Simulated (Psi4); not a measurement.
# HNC (hydrogen isocyanide): a chain of runs

We compute a geometry optimisation (singlet HNC, PBE0-D3(BJ)/def2-TZVP), then a single-point energy (doublet CHN+, UPBE0-D3(BJ)/def2-TZVP), then a geometry optimisation (doublet CHN+, UPBE0-D3(BJ)/def2-TZVP), then the energy (singlet HNC, PBE0-D3(BJ)/def2-TZVP) of CHN. 

The results are computed with Psi4 1.11.

**Measured values to compare with.**

NIST CCCBDB quotes, for the gas: dipole moment 3.05 D.

The runs below are set against these values where they give the same quantity.

### Step 1. The system as given

HNC: 3 atoms, total charge 0, spin state singlet. As SMILES, `[C-]#[NH+]`. The coordinates come from a GFN2-xTB relaxation. The run starts from this shape.

Bond lengths: C1–N2 1.158 Å, N2–H3 0.998 Å. Angles: C1–N2–H3 180.0°.

### Step 2. A structure relaxation at PBE0-D3(BJ)/def2-TZVP (density fitting) (run 1)

chn.dat reads:

```
memory 1600 MB

molecule mol {
  0 1
  C     -1.17489942     1.66494320    -0.45517833
  N      0.05722091    -0.08021887     0.02224208
  H      1.11767852    -1.58472433     0.43293626
  units au
}

set basis def2-TZVP

opt('pbe0-d3bj')
```

Launch:

```console
$ psi4 -i chn.dat -o chn.out -n 1
```

chn.out:

```text
Psi4 1.11 release

gradient() will perform analytic gradient computation.

   => Loading Basis Set <=

    Name: DEF2-TZVP
    Role: ORBITAL
    Keyword: BASIS

   => PBE0-D3(BJ): Empirical Dispersion <=

        s6 =       1.000000
        s8 =       1.217700
        a1 =       0.414500
        a2 =       4.859300

         ---------------------------------------------------------
                                   SCF
                              RKS Reference
                        1 Threads,   1525 MiB Core
         ---------------------------------------------------------

  ==> Geometry <==

    Molecular point group: cs
    Full point group: Cs

    Geometry (in Bohr), charge = 0, multiplicity = 1:

       Center              X                  Y                   Z               Mass
    ------------   -----------------  -----------------  -----------------  -----------------
         C           -0.772889548456     1.028909160088     0.000000000000    12.000000000000
         N            0.541893731056    -0.721229786958     0.000000000000    14.003074004430
         H            1.673402137310    -2.230025816194     0.000000000000     1.007825032230

  Running in cs symmetry.

  Rotational constants: A = 31674258.34449  B =      1.53954  C =      1.53954 [cm^-1]
  Rotational constants: A = 949570376442.21338  B =  46154.39540  C =  46154.39316 [MHz]
  Nuclear repulsion =   24.371096260615673

  Charge       = 0
  Multiplicity = 1
  Electrons    = 14
  Nalpha       = 7
  Nbeta        = 7

  ==> Algorithm <==

  SCF Algorithm Type is DF.
  DIIS enabled.
  MOM disabled.
  Fractional occupation disabled.
  Guess Type is SAD.
  Energy threshold   = 1.00e-08
  Density threshold  = 1.00e-08
  Integral threshold = 1.00e-12

  ==> Primary Basis <==

  Basis Set: DEF2-TZVP
    Blend: DEF2-TZVP
    Number of shells: 26
    Number of basis functions: 68
    Number of Cartesian functions: 78
    Spherical Harmonics?: true
    Max angular momentum: 3

  ==> DFT Potential <==

   => LibXC <=

    Version 7.1.2

   => Composite Functional: PBE0-D3BJ2B <=

    PBE0-d3bj2b Hyb-GGA Exchange-Correlation Functional

    Deriv               =              1
    GGA                 =           TRUE
    Meta                =          FALSE

    Exchange Hybrid     =           TRUE
    MP2 Hybrid          =          FALSE

   => Exchange Functionals <=

    0.7500   Perdew, Burke & Ernzerhof

   => Exact (HF) Exchange <=

    0.2500               HF

   => Correlation Functionals <=

    1.0000   Perdew, Burke & Ernzerhof

   => LibXC Density Thresholds  <==

    XC_HYB_GGA_XC_PBEH:  1.00E-15

   => Molecular Quadrature <=

    Radial Scheme          =       TREUTLER
    Pruning Scheme         =           NONE
    Nuclear Scheme         =       TREUTLER

    Blocking Scheme        =         OCTREE
    BS radius alpha        =              1
    Pruning alpha          =              1
    Radial Points          =             75
    Spherical Points       =            302
    Total Points           =          65670
    Total Blocks           =            546
    Max Points             =            256
    Max Functions          =             68
    Weights Tolerance      =       1.00E-15

   => Loading Basis Set <=

    Name: (DEF2-TZVP AUX)
    Role: JKFIT
    Keyword: DF_BASIS_SCF

  ==> Integral Setup <==

  DFHelper Memory: AOs need 0.007 GiB; user supplied 0.996 GiB.
  SCF_SUBTYPE=INCORE selected. In-core MEM_DF algorithm will be used.
  Using in-core AOs.

  ==> MemDFJK: Density-Fitted J/K Matrices <==

    J tasked:                   Yes
    K tasked:                   Yes
    wK tasked:                   No
    Memory [MiB]:              1019
    Algorithm:                 Core
    Schwarz Cutoff:           1E-12
    Mask sparsity (%):       0.0433
    Fitting Condition:        1E-10

   => Auxiliary Basis Set <=

  Basis Set: (DEF2-TZVP AUX)
    Blend: DEF2-UNIVERSAL-JKFIT
    Number of shells: 56
    Number of basis functions: 170
    Number of Cartesian functions: 202
    Spherical Harmonics?: true
    Max angular momentum: 4

  Cached 100.0% of DFT collocation blocks in 0.122 [GiB].

  Minimum eigenvalue in the overlap matrix is 4.0257020146E-04.
  Reciprocal condition number of the overlap matrix is 7.2746364192E-05.
    Using symmetric orthogonalization.

  ==> Pre-Iterations <==

  SCF Guess: Superposition of Atomic Densities via on-the-fly atomic UHF (no occupation information).

   -------------------------
    Irrep   Nso     Nmo
   -------------------------
     A'        47      47
     A"        21      21
   -------------------------
    Total      68      68
   -------------------------

  ==> Iterations <==

                           Total Energy        Delta E     RMS |[F,P]|

   @DF-RKS iter SAD:   -92.75837218370843   -9.27584e+01   0.00000e+00
   @DF-RKS iter   1:   -93.19682436410467   -4.38452e-01   1.08232e-02 DIIS/ADIIS
   @DF-RKS iter   2:   -93.17049377925161    2.63306e-02   1.16089e-02 DIIS/ADIIS
   @DF-RKS iter   3:   -93.30884807178363   -1.38354e-01   3.48229e-03 DIIS/ADIIS
   @DF-RKS iter   4:   -93.32345265460957   -1.46046e-02   4.90116e-04 DIIS/ADIIS
   @DF-RKS iter   5:   -93.32374943215407   -2.96778e-04   3.68866e-05 DIIS
   @DF-RKS iter   6:   -93.32375114443286   -1.71228e-06   2.97353e-06 DIIS
   @DF-RKS iter   7:   -93.32375115309530   -8.66244e-09   2.45460e-07 DIIS
   @DF-RKS iter   8:   -93.32375115318189   -8.65867e-11   3.77630e-08 DIIS
   @DF-RKS iter   9:   -93.32375115318361   -1.71951e-12   7.15241e-09 DIIS
  Energy and wave function converged.

  ==> Post-Iterations <==

[... 27 lines left out ...]
  @DF-RKS Final Energy:   -93.32375115318361
[... 4 lines left out ...]
    One-Electron Energy =                -173.5781154983732222
[... 1 line left out ...]
    DFT Exchange-Correlation Energy =      -9.4814507849686507
[... 1 line left out ...]
    VV10 Nonlocal Energy =                  0.0000000000000000
[... 15 lines left out ...]
 Dipole X            :         -0.0888428            0.8293210            0.7404781
[... 1 line left out ...]
 Dipole Z            :          0.0000000            0.0000000            0.0000000
[... 113 lines left out ...]
	                                 ==> Convergence Check <==
[... 6 lines left out ...]
	   Step    Total Energy     Delta E     Max Force     RMS Force      Max Disp      RMS Disp   ~
[... 76 lines left out ...]
    Weights Tolerance      =       1.00E-15
[... 42 lines left out ...]
   @DF-RKS iter   0:   -93.32115685960626   -9.33212e+01   3.46665e-04
[... 1 line left out ...]
   @DF-RKS iter   2:   -93.32376496827034    2.96519e-05   1.95742e-04 DIIS/ADIIS
[... 1 line left out ...]
   @DF-RKS iter   4:   -93.32380660036399   -2.95747e-07   3.96361e-06 DIIS
[... 1 line left out ...]
   @DF-RKS iter   6:   -93.32380662054021   -1.15847e-10   2.20088e-08 DIIS
[... 1 line left out ...]
  Energy and wave function converged.
[... 12 lines left out ...]
  @DF-RKS Final Energy:   -93.32380662054094
[... 4 lines left out ...]
    One-Electron Energy =                -173.4309285611577138
[... 1 line left out ...]
    DFT Exchange-Correlation Energy =      -9.4782691932873426
[... 1 line left out ...]
    VV10 Nonlocal Energy =                  0.0000000000000000
[... 15 lines left out ...]
 Dipole X            :         -0.0942370            0.8298507            0.7356137
[... 1 line left out ...]
 Dipole Z            :          0.0000000            0.0000000            0.0000000
[... 82 lines left out ...]
	                                 ==> Convergence Check <==
[... 6 lines left out ...]
	   Step    Total Energy     Delta E     Max Force     RMS Force      Max Disp      RMS Disp
[... 68 lines left out ...]
                           Total Energy        Delta E     RMS |[F,P]|
[... 2 lines left out ...]
   @DF-RKS iter   1:   -93.32380681999238   -4.10951e-04   1.12020e-05 DIIS
[... 1 line left out ...]
   @DF-RKS iter   3:   -93.32380697490099   -5.99922e-07   1.33578e-06 DIIS
[... 1 line left out ...]
   @DF-RKS iter   5:   -93.32380697712190   -2.53920e-10   2.11459e-08 DIIS
[... 1 line left out ...]
  Energy and wave function converged.
[... 1 line left out ...]
  ==> Post-Iterations <==

   Electrons on quadrature grid:
      Ntotal   =   14.0000000136 ; deviation = 1.361e-08

    Orbital Energies [Eh]
    ---------------------

    Doubly Occupied:

       1Ap   -14.426383     2Ap   -10.278823     3Ap    -0.982397
       4Ap    -0.690138     5Ap    -0.400265     1App   -0.400265
       6Ap    -0.336501

    Virtual:

       7Ap     0.017137     2App    0.017137     8Ap     0.036137
       9Ap     0.139716    10Ap     0.231384    11Ap     0.243247
       3App    0.243247    12Ap     0.317158    13Ap     0.403942
[... 16 lines of this table left out ...]
      44Ap     5.545007    45Ap     6.438933    46Ap    21.983822
      47Ap    32.104732

    Final Occupation by Irrep:
             Ap   App
    DOCC [     6,    1 ]
    NA   [     6,    1 ]
    NB   [     6,    1 ]

  @DF-RKS Final Energy:   -93.32380697712257

   => Energetics <=

    Nuclear Repulsion Energy =             24.2881467714278436
    One-Electron Energy =                -173.4163211738895143
    Two-Electron Energy =                  65.2830235282931000
    DFT Exchange-Correlation Energy =      -9.4778995398283197
    Empirical Dispersion Energy =          -0.0007565631256956
    VV10 Nonlocal Energy =                  0.0000000000000000
    Total Energy =                        -93.3238069771225724

Computation Completed

Properties will be evaluated at   0.000000,   0.000000,   0.000000 [a0]

Properties computed using the SCF density matrix

 Multipole Moments:

 ------------------------------------------------------------------------------------
     Multipole            Electronic (a.u.)      Nuclear  (a.u.)        Total (a.u.)
 ------------------------------------------------------------------------------------

 L = 1.  Multiply by 2.5417464519 to convert [e a0] to [Debye]
 Dipole X            :         -0.0947010            0.8301030            0.7354021
 Dipole Y            :          0.1261754           -1.1061069           -0.9799316
 Dipole Z            :          0.0000000            0.0000000            0.0000000
 Magnitude           :                                                    1.2251865

 ------------------------------------------------------------------------------------

	total time  =          0 seconds =       0.00 minutes

         ------------------------------------------------------------
                                   SCF GRAD
         ------------------------------------------------------------

  ==> Geometry <==

    Molecular point group: cs
    Full point group: Cs

    Geometry (in Bohr), charge = 0, multiplicity = 1:

       Center              X                  Y                   Z               Mass
    ------------   -----------------  -----------------  -----------------  -----------------
         C           -0.775954789436     1.033199072166     0.000000000000    12.000000000000
         N            0.544406483097    -0.724770688807     0.000000000000    14.003074004430
         H            1.674986379528    -2.231906533827     0.000000000000     1.007825032230

  Nuclear repulsion =   24.288146771427844

   => Molecular Quadrature <=

    Radial Scheme          =       TREUTLER
    Pruning Scheme         =           NONE
    Nuclear Scheme         =       TREUTLER

    Blocking Scheme        =         OCTREE
    BS radius alpha        =              1
    Pruning alpha          =              1
    Radial Points          =             75
    Spherical Points       =            302
    Total Points           =          65670
    Total Blocks           =            548
    Max Points             =            256
    Max Functions          =             68
    Weights Tolerance      =       1.00E-15

  -Total Gradient:
     Atom            X                  Y                   Z
    ------   -----------------  -----------------  -----------------
       1        0.000000647983    -0.000011641474     0.000000000000
       2       -0.000004151590     0.000028908039     0.000000000000
       3        0.000003158540    -0.000016814230     0.000000000000

	total time  =          1 seconds =       0.02 minutes

    			-----------------------------------------

    			 OPTKING 3.0: for geometry optimizations

    			        with contributions from

    			-----------------------------------------

	                            ===> Fragment 1 <==

	 Z (Atomic Numbers)          Masses                          Geom
	       6.000000            12.000000         -0.77595479  1.03319907  0.00000000
	       7.000000            14.003074          0.54440648 -0.72477069  0.00000000
	       1.000000             1.007825          1.67498638 -2.23190653  0.00000000

	 - Coordinate -           - BOHR/RAD -       - ANG/DEG -
	 R(1,2)           =         2.198593           1.163445
	 R(2,3)           =         1.884057           0.997000
	 L(1,2,3)         =         3.141004         179.966270
	 l(1,2,3)         =         3.141593         180.000000

	        --- Internal Coordinate Step in ANG or DEG, aJ/ANG or AJ/DEG ---
	-------------------------------------------------------------------------------
	           Coordinate      Previous         Force          Change          New
	           ----------      --------        ------          ------        ------
	               R(1,2)       1.16345        0.00008        0.00000       1.16345
	               R(2,3)       0.99700       -0.00013       -0.00002       0.99698
	             L(1,2,3)     179.96627        0.00000        0.00507     179.97134
	             l(1,2,3)     180.00000        0.00000        0.00000     180.00000
	-------------------------------------------------------------------------------

	                                 ==> Convergence Check <==

	Measures of convergence in internal coordinates in au.

	Criteria marked as inactive (o), active & met (*), and active & unmet ( ).

	----------------------------------------------------------------------------------------------
	   Step    Total Energy     Delta E     Max Force     RMS Force      Max Disp      RMS Disp
	----------------------------------------------------------------------------------------------
	  Convergence Criteria     1.00e-06 *    3.00e-04 *             o    1.20e-03 *             o
	----------------------------------------------------------------------------------------------
	     3     -93.32380698   -3.57e-07 *    1.55e-05 *    1.16e-05 o    8.86e-05 *    4.69e-05 o  ~
	----------------------------------------------------------------------------------------------

Next Geometry in Ang
	Fragment 1 (Ang)

	    C  -0.4106044860   0.5467522641   0.0000000000
	    N   0.2880662455  -0.3835565136  -0.0000000000
	    H   0.8863727738  -1.1810565530   0.0000000000

    Final optimized geometry and variables:
    Molecular point group: cs
    Full point group: Cs

    Geometry (in Bohr), charge = 0, multiplicity = 1:

    C           -0.775954789436     1.033199072166     0.000000000000
    N            0.544406483097    -0.724770688807     0.000000000000
    H            1.674986379528    -2.231906533827     0.000000000000

    Psi4 run time: 0:00:06.97

[set-up sections that repeat, and orbital energies of the middle runs, are left out above]
```

On the terminal:

```text
Optimizer: Optimization complete!
```

Run time: 8.4 s. Hardware: 1 thread of Intel Xeon 6975P-C (Granite Rapids), shared host; peak memory 0.36 GiB.

Step by step:

```
step  energy from the first frame kept (eV)  largest force (eV/Å)
   0                                 0.0000                0.6467
   1                                -0.0015                0.0439
   2                                -0.0015                0.0015
```

After the run. Bond lengths: C1–N2 1.163 Å, N2–H3 0.997 Å. Angles: C1–N2–H3 180.0°.

### Step 3. The doublet cation: the energy at UPBE0-D3(BJ)/def2-TZVP (density fitting) (run 2)

calc.py reads:

```python
import psi4

psi4.set_memory(1600000000)
psi4.set_num_threads(1)
psi4.core.set_output_file('run.log', False)

mol = psi4.geometry("""
1 2
C     -0.623254     0.883314    -0.241452
N      0.031530    -0.044318     0.012246
H      0.592232    -0.839592     0.229413
symmetry c1
""")

psi4.set_options({
    'basis': 'def2-TZVP',
    'reference': 'uks',
})

e, wfn = psi4.energy("PBE0-D3BJ2B", return_wfn=True)
print(f'total energy {e:.8f} hartree = {e * 27.211386:.5f} eV')
```

Launch:

```console
$ python calc.py
```

run.log, cut to the lines that bear on the results:

```text
[...]
  Running in c1 symmetry.
[...]
  Nuclear repulsion =   24.288140283535903
[...]
  Multiplicity = 2
[...]
  Nalpha       = 7
  Nbeta        = 6
[...]
    Number of basis functions: 68
[...]
   @DF-UKS iter   1:   -92.75965723127801   -7.10990e-03   8.23608e-03 ADIIS/DIIS
[...]
   @DF-UKS iter   9:   -92.88184056539016   -3.93881e-09   1.98138e-07 DIIS
[...]
   @S^2 Observed:                7.941831018E-01
[...]
    Orbital Energies [Eh]
    ---------------------
    Alpha Occupied:
       1A    -14.795041     2A    -10.735415     3A     -1.331769
       4A     -1.015877     5A     -0.813210     6A     -0.745462
       7A     -0.745462
    Alpha Virtual:
       8A     -0.345595     9A     -0.345595    10A     -0.177518
      11A     -0.105937    12A     -0.039279    13A     -0.016526
      14A     -0.016526    15A      0.057617    16A      0.151748
      17A      0.151748    18A      0.259437    19A      0.326231
      20A      0.329639    21A      0.329639    22A      0.487772
      23A      0.487774    24A      0.515524    25A      0.792209
[...]
  @DF-UKS Final Energy:   -92.88184056539016
   => Energetics <=
    Nuclear Repulsion Energy =             24.2881402835359026
    One-Electron Energy =                -168.2409875829992245
    Two-Electron Energy =                  60.3019551040408217
    DFT Exchange-Correlation Energy =      -9.2301918068529645
    Empirical Dispersion Energy =          -0.0007565631147129
    VV10 Nonlocal Energy =                  0.0000000000000000
    Total Energy =                        -92.8818405653901635
[...]
 Multipole Moments:
 ------------------------------------------------------------------------------------
     Multipole            Electronic (a.u.)      Nuclear  (a.u.)        Total (a.u.)
 ------------------------------------------------------------------------------------
 L = 1.  Multiply by 2.5417464519 to convert [e a0] to [Debye]
 Dipole X            :         -0.7111385            0.8301026            0.1189641
 Dipole Y            :          0.9471233           -1.1061076           -0.1589843
 Dipole Z            :          0.0000000           -0.0000000            0.0000000
 Magnitude           :                                                    0.1985660
[...]
```

On the terminal:

```text
total energy -92.88184057 hartree = -2527.44362 eV
```

Run time: 5.7 s. Hardware: 1 thread of Intel Xeon 6975P-C (Granite Rapids), shared host; peak memory 0.33 GiB.

(Part 1 of 2 ends here.)
